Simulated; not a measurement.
**BH4 (doublet): B2PLYP, RPA-PBE over a scan of the distance B1–H4 along a hydrogen transfer, cc-pVDZ**

Aim: run BH4 (doublet) with these functionals over a scan of the distance B1–H4 along a hydrogen transfer, and hold them against the top wave-function level at the same points.

Method: cc-pVDZ, all electrons in the functionals, frozen cores in the correlation of double hybrids and RPA; program: unnamed code, Gaussian basis.

The runs, in order: B2PLYP, RPA-PBE, at 1.110 Å; 1.194 Å; 1.268 Å; 1.343 Å; 1.418 Å; 1.493 Å; 1.568 Å; 1.643 Å; 1.718 Å.

6 further runs of the same task are left out: 6 for a known fault of the program.

## Step 1: The geometry

The geometry derives from fragments relaxed apart (PBE0/def2-TZVP) and kept rigid, so it is no stationary point. A hydrogen atom is moved between rigid fragments.

5 atoms, charge 0, spin multiplicity 2.

Atoms are counted from 1 here; the program's logs count them from 0.

Bond lengths: B1–H2 1.193 Å, B1–H3 1.193 Å, B1–H4 1.193 Å. Angles: H2–B1–H3 120.0°, H2–B1–H4 120.0°, H3–B1–H4 120.0°.

No dispersion term is added.

The geometry shown and the zero of energy belong to the point 1.194 Å. The yardstick, FCI, and other wave-function levels (R restricted, U unrestricted, valence and pair active spaces) come from earlier runs.

## Step 2: B2PLYP, 1.110 Å

Contents of in.yaml:

```yaml
crystal:
  periodic: [false, false, false]
  atoms:
    - {symbol: B, position_ang: [-0.161589, 0.000000, 0.000000]}
    - {symbol: H, position_ang: [-0.758322, 1.033571, 0.000000]}
    - {symbol: H, position_ang: [-0.758322, -1.033571, 0.000000]}
    - {symbol: H, position_ang: [0.948411, 0.000000, 0.000000]}
    - {symbol: H, position_ang: [2.301411, 0.000000, 0.000000]}
basis:
  gaussian: {orbitals: cc-pVDZ}
magnetization: {spin_polarized: true, initial_magnetization: 1}
hamiltonian: {xc: {name: B2PLYP}}
correlation: {electrons: outside_noble_gas}
```

The run is started by

```sh
$ dft run in.yaml --threads 1 --pin off --events-out ev --progress --plain --max-ram 2816MiB --backend cpu
```

The program printed:

```text
Functional definition: B2PLYP
  name "B2PLYP"
  cite "Grimme, J. Chem. Phys. 124, 034108 (2006) doi:10.1063/1.2148954"
  cite "Becke, Phys. Rev. A 38, 3098 (1988) doi:10.1103/PhysRevA.38.3098"
  cite "Lee, Yang & Parr, Phys. Rev. B 37, 785 (1988) doi:10.1103/PhysRevB.37.785"
  parameter a = 0.53
  parameter c = 0.27
  exchange = (1 - a)*b88_x + a*exact_x
  correlation = (1 - c)*lyp_c + c*(mp2_os + mp2_ss)
305 factors; integrals over basis functions are off by at most 1.1e-3 eV
mean field evaluation 1: about -734.6075 eV, gradient 6.3e0 eV
mean field evaluation 2: about -734.6061 eV, gradient 6.3e0 eV
mean field evaluation 4: about -735.0395 eV, gradient 7.5e-1 eV
mean field evaluation 8: about -735.0474 eV, gradient 6.0e-3 eV
mean field -735.04739831 eV, -27.0124936547 hartree, gradient 3.3e-6 eV, S^2 0.752809; 0 other end points of the search recorded, 0 dependent functions left out
1 core orbitals not correlated: weight in the atoms' cores, before any rotation towards them, 1.000 or more for the frozen orbitals, at most 0.000 for the correlated occupied ones
reference -735.04753451 eV, -27.0124986601 hartree; 4, 3 occupied and 29, 30 virtual orbitals, 305 factors
second order -3.17885708 eV of doubles, -0.00000000 eV of singles
Total energy: -735.90582592 eV, -27.0440402876 hartree
```

Run time: 0.67 s. Hardware: 1 thread of AMD EPYC 7R13, shared host.

From the report: ⟨S²⟩ of the determinant 0.753 (pure doublet: 0.75).

## Step 3: B2PLYP, 1.194 Å

Contents of in.yaml:

```yaml
crystal:
  periodic: [false, false, false]
  atoms:
    - {symbol: B, position_ang: [-0.167257, 0.000000, 0.000000]}
    - {symbol: H, position_ang: [-0.763990, 1.033571, 0.000000]}
    - {symbol: H, position_ang: [-0.763990, -1.033571, 0.000000]}
    - {symbol: H, position_ang: [1.026208, 0.000000, 0.000000]}
    - {symbol: H, position_ang: [2.295743, 0.000000, 0.000000]}
basis:
  gaussian: {orbitals: cc-pVDZ}
magnetization: {spin_polarized: true, initial_magnetization: 1}
hamiltonian: {xc: {name: B2PLYP}}
correlation: {electrons: outside_noble_gas}
```

Same command.

The program printed (excerpt; [...] marks lines left out):

```text
Functional definition: B2PLYP
  name "B2PLYP"
  cite "Grimme, J. Chem. Phys. 124, 034108 (2006) doi:10.1063/1.2148954"
  cite "Becke, Phys. Rev. A 38, 3098 (1988) doi:10.1103/PhysRevA.38.3098"
  cite "Lee, Yang & Parr, Phys. Rev. B 37, 785 (1988) doi:10.1103/PhysRevB.37.785"
[...]
305 factors; integrals over basis functions are off by at most 1.2e-3 eV
[...]
mean field -735.15890931 eV, -27.0165916086 hartree, gradient 4.3e-6 eV, S^2 0.754505; 0 other end points of the search recorded, 0 dependent functions left out
1 core orbitals not correlated: weight in the atoms' cores, before any rotation towards them, 1.000 or more for the frozen orbitals, at most 0.000 for the correlated occupied ones
reference -735.15904541 eV, -27.0165966100 hartree; 4, 3 occupied and 29, 30 virtual orbitals, 305 factors
second order -3.23582296 eV of doubles, -0.00000000 eV of singles
Total energy: -736.03271761 eV, -27.0487034712 hartree
```

Run time: 0.58 s. Hardware: 1 thread of AMD EPYC 7R13, shared host.

From the report: ⟨S²⟩ of the determinant 0.755 (pure doublet: 0.75).

## Step 4: B2PLYP, 1.268 Å

Contents of in.yaml:

```yaml
crystal:
  periodic: [false, false, false]
  atoms:
    - {symbol: B, position_ang: [-0.172318, 0.000000, 0.000000]}
    - {symbol: H, position_ang: [-0.769052, 1.033571, 0.000000]}
    - {symbol: H, position_ang: [-0.769052, -1.033571, 0.000000]}
    - {symbol: H, position_ang: [1.095682, 0.000000, 0.000000]}
    - {symbol: H, position_ang: [2.290682, 0.000000, 0.000000]}
basis:
  gaussian: {orbitals: cc-pVDZ}
magnetization: {spin_polarized: true, initial_magnetization: 1}
hamiltonian: {xc: {name: B2PLYP}}
correlation: {electrons: outside_noble_gas}
```

Same command.

The program printed (excerpt; [...] marks lines left out):

```text
Functional definition: B2PLYP
  name "B2PLYP"
  cite "Grimme, J. Chem. Phys. 124, 034108 (2006) doi:10.1063/1.2148954"
  cite "Becke, Phys. Rev. A 38, 3098 (1988) doi:10.1103/PhysRevA.38.3098"
  cite "Lee, Yang & Parr, Phys. Rev. B 37, 785 (1988) doi:10.1103/PhysRevB.37.785"
[...]
305 factors; integrals over basis functions are off by at most 1.2e-3 eV
[...]
mean field -735.13505246 eV, -27.0157148853 hartree, gradient 7.2e-6 eV, S^2 0.756909; 0 other end points of the search recorded, 0 dependent functions left out
1 core orbitals not correlated: weight in the atoms' cores, before any rotation towards them, 1.000 or more for the frozen orbitals, at most 0.000 for the correlated occupied ones
reference -735.13518850 eV, -27.0157198848 hartree; 4, 3 occupied and 29, 30 virtual orbitals, 305 factors
second order -3.28949051 eV of doubles, -0.00000000 eV of singles
Total energy: -736.02335094 eV, -27.0483592524 hartree
```

Run time: 0.52 s. Hardware: 1 thread of AMD EPYC 7R13, shared host.

From the report: ⟨S²⟩ of the determinant 0.757 (pure doublet: 0.75).

From 1.194 Å: +0.009 eV.

## Step 5: B2PLYP, 1.343 Å

Contents of in.yaml:

```yaml
crystal:
  periodic: [false, false, false]
  atoms:
    - {symbol: B, position_ang: [-0.177412, 0.000000, 0.000000]}
    - {symbol: H, position_ang: [-0.774145, 1.033571, 0.000000]}
    - {symbol: H, position_ang: [-0.774145, -1.033571, 0.000000]}
    - {symbol: H, position_ang: [1.165588, 0.000000, 0.000000]}
    - {symbol: H, position_ang: [2.285588, 0.000000, 0.000000]}
basis:
  gaussian: {orbitals: cc-pVDZ}
magnetization: {spin_polarized: true, initial_magnetization: 1}
hamiltonian: {xc: {name: B2PLYP}}
correlation: {electrons: outside_noble_gas}
```

The command is unchanged.

The program printed (excerpt; [...] marks lines left out):

```text
Functional definition: B2PLYP
  name "B2PLYP"
  cite "Grimme, J. Chem. Phys. 124, 034108 (2006) doi:10.1063/1.2148954"
  cite "Becke, Phys. Rev. A 38, 3098 (1988) doi:10.1103/PhysRevA.38.3098"
  cite "Lee, Yang & Parr, Phys. Rev. B 37, 785 (1988) doi:10.1103/PhysRevB.37.785"
[...]
303 factors; integrals over basis functions are off by at most 1.2e-3 eV
[...]
mean field -735.05760477 eV, -27.0128687353 hartree, gradient 1.3e-6 eV, S^2 0.760214; 0 other end points of the search recorded, 0 dependent functions left out
1 core orbitals not correlated: weight in the atoms' cores, before any rotation towards them, 1.000 or more for the frozen orbitals, at most 0.000 for the correlated occupied ones
reference -735.05774090 eV, -27.0128737380 hartree; 4, 3 occupied and 29, 30 virtual orbitals, 303 factors
second order -3.33986256 eV of doubles, -0.00000000 eV of singles
Total energy: -735.95950379 eV, -27.0460129130 hartree
```

It took 0.73 s on 1 thread of AMD EPYC 7R13, shared host.

From the report: ⟨S²⟩ of the determinant 0.760 (pure doublet: 0.75).

From 1.194 Å: +0.073 eV.

## Step 6: B2PLYP, 1.418 Å

Contents of in.yaml:

```yaml
crystal:
  periodic: [false, false, false]
  atoms:
    - {symbol: B, position_ang: [-0.182505, 0.000000, 0.000000]}
    - {symbol: H, position_ang: [-0.779238, 1.033571, 0.000000]}
    - {symbol: H, position_ang: [-0.779238, -1.033571, 0.000000]}
    - {symbol: H, position_ang: [1.235495, 0.000000, 0.000000]}
    - {symbol: H, position_ang: [2.280495, 0.000000, 0.000000]}
basis:
  gaussian: {orbitals: cc-pVDZ}
magnetization: {spin_polarized: true, initial_magnetization: 1}
hamiltonian: {xc: {name: B2PLYP}}
correlation: {electrons: outside_noble_gas}
```

The command is unchanged.

The program printed (excerpt; [...] marks lines left out):

```text
Functional definition: B2PLYP
  name "B2PLYP"
  cite "Grimme, J. Chem. Phys. 124, 034108 (2006) doi:10.1063/1.2148954"
  cite "Becke, Phys. Rev. A 38, 3098 (1988) doi:10.1103/PhysRevA.38.3098"
  cite "Lee, Yang & Parr, Phys. Rev. B 37, 785 (1988) doi:10.1103/PhysRevB.37.785"
[...]
303 factors; integrals over basis functions are off by at most 1.1e-3 eV
[...]
mean field -734.97739225 eV, -27.0099209796 hartree, gradient 1.7e-6 eV, S^2 0.763630; 0 other end points of the search recorded, 0 dependent functions left out
1 core orbitals not correlated: weight in the atoms' cores, before any rotation towards them, 1.000 or more for the frozen orbitals, at most 0.000 for the correlated occupied ones
reference -734.97752853 eV, -27.0099259878 hartree; 4, 3 occupied and 29, 30 virtual orbitals, 303 factors
second order -3.37766409 eV of doubles, -0.00000000 eV of singles
Total energy: -735.88949783 eV, -27.0434402416 hartree
```

Run time: 0.79 s. Hardware: 1 thread of AMD EPYC 7R13, shared host.

From the report: ⟨S²⟩ of the determinant 0.764 (pure doublet: 0.75).

From 1.194 Å: +0.143 eV.

## Step 7: B2PLYP, 1.493 Å

Contents of in.yaml:

```yaml
crystal:
  periodic: [false, false, false]
  atoms:
    - {symbol: B, position_ang: [-0.187598, 0.000000, 0.000000]}
    - {symbol: H, position_ang: [-0.784331, 1.033571, 0.000000]}
    - {symbol: H, position_ang: [-0.784331, -1.033571, 0.000000]}
    - {symbol: H, position_ang: [1.305402, 0.000000, 0.000000]}
    - {symbol: H, position_ang: [2.275402, 0.000000, 0.000000]}
basis:
  gaussian: {orbitals: cc-pVDZ}
magnetization: {spin_polarized: true, initial_magnetization: 1}
hamiltonian: {xc: {name: B2PLYP}}
correlation: {electrons: outside_noble_gas}
```

Same command.

The program printed (excerpt; [...] marks lines left out):

```text
Functional definition: B2PLYP
  name "B2PLYP"
  cite "Grimme, J. Chem. Phys. 124, 034108 (2006) doi:10.1063/1.2148954"
  cite "Becke, Phys. Rev. A 38, 3098 (1988) doi:10.1103/PhysRevA.38.3098"
  cite "Lee, Yang & Parr, Phys. Rev. B 37, 785 (1988) doi:10.1103/PhysRevB.37.785"
[...]
303 factors; integrals over basis functions are off by at most 1.0e-3 eV
[...]
mean field -734.93015902 eV, -27.0081851904 hartree, gradient 1.7e-6 eV, S^2 0.765384; 2 other end points of the search recorded, 0 dependent functions left out
1 core orbitals not correlated: weight in the atoms' cores, before any rotation towards them, 1.000 or more for the frozen orbitals, at most 0.000 for the correlated occupied ones
reference -734.93029499 eV, -27.0081901874 hartree; 4, 3 occupied and 29, 30 virtual orbitals, 303 factors
second order -3.39400621 eV of doubles, -0.00000000 eV of singles
Total energy: -735.84667667 eV, -27.0418665929 hartree
```

Wall time 1.1 s (1 thread of AMD EPYC 7R13, shared host).

From the report: ⟨S²⟩ of the determinant 0.765 (pure doublet: 0.75).

From 1.194 Å: +0.186 eV.

## Step 8: B2PLYP, 1.568 Å

Contents of in.yaml:

```yaml
crystal:
  periodic: [false, false, false]
  atoms:
    - {symbol: B, position_ang: [-0.192691, 0.000000, 0.000000]}
    - {symbol: H, position_ang: [-0.789424, 1.033571, 0.000000]}
    - {symbol: H, position_ang: [-0.789424, -1.033571, 0.000000]}
    - {symbol: H, position_ang: [1.375309, 0.000000, 0.000000]}
    - {symbol: H, position_ang: [2.270309, 0.000000, 0.000000]}
basis:
  gaussian: {orbitals: cc-pVDZ}
magnetization: {spin_polarized: true, initial_magnetization: 1}
hamiltonian: {xc: {name: B2PLYP}}
correlation: {electrons: outside_noble_gas}
```

The command is unchanged.

The program printed (excerpt; [...] marks lines left out):

```text
Functional definition: B2PLYP
  name "B2PLYP"
  cite "Grimme, J. Chem. Phys. 124, 034108 (2006) doi:10.1063/1.2148954"
  cite "Becke, Phys. Rev. A 38, 3098 (1988) doi:10.1103/PhysRevA.38.3098"
  cite "Lee, Yang & Parr, Phys. Rev. B 37, 785 (1988) doi:10.1103/PhysRevB.37.785"
[...]
303 factors; integrals over basis functions are off by at most 1.1e-3 eV
[...]
mean field -734.92534585 eV, -27.0080083097 hartree, gradient 1.4e-6 eV, S^2 0.764164; 2 other end points of the search recorded, 0 dependent functions left out
1 core orbitals not correlated: weight in the atoms' cores, before any rotation towards them, 1.000 or more for the frozen orbitals, at most 0.000 for the correlated occupied ones
reference -734.92548018 eV, -27.0080132462 hartree; 4, 3 occupied and 29, 30 virtual orbitals, 303 factors
second order -3.38423991 eV of doubles, -0.00000000 eV of singles
Total energy: -735.83922495 eV, -27.0415927473 hartree
```

Wall time 0.85 s (1 thread of AMD EPYC 7R13, shared host).

From the report: ⟨S²⟩ of the determinant 0.764 (pure doublet: 0.75).

From 1.194 Å: +0.193 eV.

## Step 9: B2PLYP, 1.643 Å

Contents of in.yaml:

```yaml
crystal:
  periodic: [false, false, false]
  atoms:
    - {symbol: B, position_ang: [-0.197784, 0.000000, 0.000000]}
    - {symbol: H, position_ang: [-0.794517, 1.033571, 0.000000]}
    - {symbol: H, position_ang: [-0.794517, -1.033571, 0.000000]}
    - {symbol: H, position_ang: [1.445216, 0.000000, 0.000000]}
    - {symbol: H, position_ang: [2.265216, 0.000000, 0.000000]}
basis:
  gaussian: {orbitals: cc-pVDZ}
magnetization: {spin_polarized: true, initial_magnetization: 1}
hamiltonian: {xc: {name: B2PLYP}}
correlation: {electrons: outside_noble_gas}
```

Launched as before.

The program printed (excerpt; [...] marks lines left out):

```text
Functional definition: B2PLYP
  name "B2PLYP"
  cite "Grimme, J. Chem. Phys. 124, 034108 (2006) doi:10.1063/1.2148954"
  cite "Becke, Phys. Rev. A 38, 3098 (1988) doi:10.1103/PhysRevA.38.3098"
  cite "Lee, Yang & Parr, Phys. Rev. B 37, 785 (1988) doi:10.1103/PhysRevB.37.785"
[...]
303 factors; integrals over basis functions are off by at most 1.2e-3 eV
[...]
mean field -734.93553372 eV, -27.0083827070 hartree, gradient 8.3e-6 eV, S^2 0.760824; 2 other end points of the search recorded, 0 dependent functions left out
1 core orbitals not correlated: weight in the atoms' cores, before any rotation towards them, 1.000 or more for the frozen orbitals, at most 0.000 for the correlated occupied ones
reference -734.93566474 eV, -27.0083875219 hartree; 4, 3 occupied and 29, 30 virtual orbitals, 303 factors
second order -3.35013533 eV of doubles, -0.00000000 eV of singles
Total energy: -735.84020128 eV, -27.0416286266 hartree
```

It took 0.57 s on 1 thread of AMD EPYC 7R13, shared host.

From the report: ⟨S²⟩ of the determinant 0.761 (pure doublet: 0.75).

From 1.194 Å: +0.193 eV.

## Step 10: B2PLYP, 1.718 Å

Contents of in.yaml:

```yaml
crystal:
  periodic: [false, false, false]
  atoms:
    - {symbol: B, position_ang: [-0.202877, 0.000000, 0.000000]}
    - {symbol: H, position_ang: [-0.799610, 1.033571, 0.000000]}
    - {symbol: H, position_ang: [-0.799610, -1.033571, 0.000000]}
    - {symbol: H, position_ang: [1.515123, 0.000000, 0.000000]}
    - {symbol: H, position_ang: [2.260123, 0.000000, 0.000000]}
basis:
  gaussian: {orbitals: cc-pVDZ}
magnetization: {spin_polarized: true, initial_magnetization: 1}
hamiltonian: {xc: {name: B2PLYP}}
correlation: {electrons: outside_noble_gas}
```

Launched as before.

The program printed (excerpt; [...] marks lines left out):

```text
Functional definition: B2PLYP
  name "B2PLYP"
  cite "Grimme, J. Chem. Phys. 124, 034108 (2006) doi:10.1063/1.2148954"
  cite "Becke, Phys. Rev. A 38, 3098 (1988) doi:10.1103/PhysRevA.38.3098"
  cite "Lee, Yang & Parr, Phys. Rev. B 37, 785 (1988) doi:10.1103/PhysRevB.37.785"
[...]
302 factors; integrals over basis functions are off by at most 1.3e-3 eV
[...]
mean field -734.89363918 eV, -27.0068431111 hartree, gradient 9.9e-6 eV, S^2 0.757358; 2 other end points of the search recorded, 0 dependent functions left out
1 core orbitals not correlated: weight in the atoms' cores, before any rotation towards them, 1.000 or more for the frozen orbitals, at most 0.000 for the correlated occupied ones
reference -734.89376614 eV, -27.0068477768 hartree; 4, 3 occupied and 29, 30 virtual orbitals, 302 factors
second order -3.29902805 eV of doubles, -0.00000000 eV of singles
Total energy: -735.78450372 eV, -27.0395817790 hartree
```

It took 0.61 s on 1 thread of AMD EPYC 7R13, shared host.

From the report: ⟨S²⟩ of the determinant 0.757 (pure doublet: 0.75).

From 1.194 Å: +0.248 eV.

## Step 11: RPA-PBE, 1.110 Å

Contents of in.yaml:

```yaml
crystal:
  periodic: [false, false, false]
  atoms:
    - {symbol: B, position_ang: [-0.161589, 0.000000, 0.000000]}
    - {symbol: H, position_ang: [-0.758322, 1.033571, 0.000000]}
    - {symbol: H, position_ang: [-0.758322, -1.033571, 0.000000]}
    - {symbol: H, position_ang: [0.948411, 0.000000, 0.000000]}
    - {symbol: H, position_ang: [2.301411, 0.000000, 0.000000]}
basis:
  gaussian: {orbitals: cc-pVDZ}
magnetization: {spin_polarized: true, initial_magnetization: 1}
hamiltonian: {xc: {name: PBE}}
correlation: {method: rpa, electrons: outside_noble_gas}
```

Same command.

The program printed:

```text
Functional definition: PBE
  name "PBE"
  cite "Perdew, Burke & Ernzerhof, Phys. Rev. Lett. 77, 3865 (1996) doi:10.1103/PhysRevLett.77.3865"
  parent pbe
  parameter kappa = 0.804
  parameter beta = 0.06672455060314922
  exchange = pbe_x(kappa = kappa, mu = beta*pi^2/3)
  correlation = pbe_c(beta = beta)
305 factors; integrals over basis functions are off by at most 1.1e-3 eV
mean field evaluation 1: about -734.1464 eV, gradient 1.2e1 eV
mean field evaluation 2: about -734.1439 eV, gradient 1.2e1 eV
mean field evaluation 4: about -735.3508 eV, gradient 9.9e-1 eV
mean field evaluation 8: about -735.3575 eV, gradient 4.6e-3 eV
mean field -735.35750751 eV, -27.0238899577 hartree, gradient 4.3e-6 eV, S^2 0.751390; 0 other end points of the search recorded, 0 dependent functions left out
1 core orbitals not correlated: weight in the atoms' cores, before any rotation towards them, 1.000 or more for the frozen orbitals, at most 0.000 for the correlated occupied ones
reference -730.85822165 eV, -26.8585442522 hartree; 4, 3 occupied and 29, 30 virtual orbitals, 305 factors
Total energy: -736.82001079 eV, -27.0776359620 hartree
```

Wall time 0.55 s (1 thread of AMD EPYC 7R13, shared host).

From the report: ⟨S²⟩ of the determinant 0.751 (pure doublet: 0.75).

## Step 12: RPA-PBE, 1.194 Å

Contents of in.yaml:

```yaml
crystal:
  periodic: [false, false, false]
  atoms:
    - {symbol: B, position_ang: [-0.167257, 0.000000, 0.000000]}
    - {symbol: H, position_ang: [-0.763990, 1.033571, 0.000000]}
    - {symbol: H, position_ang: [-0.763990, -1.033571, 0.000000]}
    - {symbol: H, position_ang: [1.026208, 0.000000, 0.000000]}
    - {symbol: H, position_ang: [2.295743, 0.000000, 0.000000]}
basis:
  gaussian: {orbitals: cc-pVDZ}
magnetization: {spin_polarized: true, initial_magnetization: 1}
hamiltonian: {xc: {name: PBE}}
correlation: {method: rpa, electrons: outside_noble_gas}
```

The command is unchanged.

The program printed:

```text
Functional definition: PBE
  name "PBE"
  cite "Perdew, Burke & Ernzerhof, Phys. Rev. Lett. 77, 3865 (1996) doi:10.1103/PhysRevLett.77.3865"
  parent pbe
  parameter kappa = 0.804
  parameter beta = 0.06672455060314922
  exchange = pbe_x(kappa = kappa, mu = beta*pi^2/3)
  correlation = pbe_c(beta = beta)
305 factors; integrals over basis functions are off by at most 1.2e-3 eV
mean field evaluation 1: about -734.4379 eV, gradient 1.1e1 eV
mean field evaluation 2: about -734.4350 eV, gradient 1.1e1 eV
mean field evaluation 4: about -735.5198 eV, gradient 1.2e0 eV
mean field evaluation 8: about -735.5299 eV, gradient 8.0e-3 eV
mean field -735.52987239 eV, -27.0302242502 hartree, gradient 6.1e-6 eV, S^2 0.752035; 0 other end points of the search recorded, 0 dependent functions left out
1 core orbitals not correlated: weight in the atoms' cores, before any rotation towards them, 1.000 or more for the frozen orbitals, at most 0.000 for the correlated occupied ones
reference -730.90366565 eV, -26.8602142883 hartree; 4, 3 occupied and 29, 30 virtual orbitals, 305 factors
Total energy: -736.95802660 eV, -27.0827079495 hartree
```

Wall time 0.55 s (1 thread of AMD EPYC 7R13, shared host).

From the report: ⟨S²⟩ of the determinant 0.752 (pure doublet: 0.75).

[end of part 1 of 2]
